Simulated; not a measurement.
Q: Si2N2O in space group Cmc2_1 (No. 36; Si on 8b, N on 8b, O on 4a) is relaxed with PBEsol in a plane-wave PAW code. What lattice parameters of the conventional cell result?

A: a = 8.921 Å, b = 5.517 Å, c = 4.865 Å.

Q: Give the free coordinates with the occupied sites.

A: In one choice of origin and axes:

```json
[
 {"atom": "Si", "site": "8b", "symmetry": "1", "x": "0.1766", "y": "0.1509", "z": "0.2289"},
 {"atom": "N", "site": "8b", "symmetry": "1", "x": "0.2819", "y": "0.3760", "z": "0.3837"},
 {"atom": "O", "site": "4a", "symmetry": "m..", "x": "0.0000", "y": "0.2123", "z": "0.2820"}
]
```

Q: Is it a metal or does it have a gap at this level?

A: A gap of 4.94 eV, direct.

Measured, for comparison: gap (eV) 5.40 [optical gap; temperature not stated; as given in arXiv:2009.06932] against 4.94; HSE06 6.54. The calculation is for a static lattice.

The workflow started from a Materials Project entry (that database holds measured and hypothetical structures alike); the Crystallography Open Database files this formula in space group No. 36, but the cells were not matched. Whether it is the stable phase at ambient conditions was not checked. The PBEsol relaxation kept the symmetry of its start; its stability against distortions is not shown here.

Potentials: the earlier of the program's two PAW sets. The files were generated under PBE; for other functionals the program regenerates the frozen cores, and for LDA and PBEsol the local potential too.
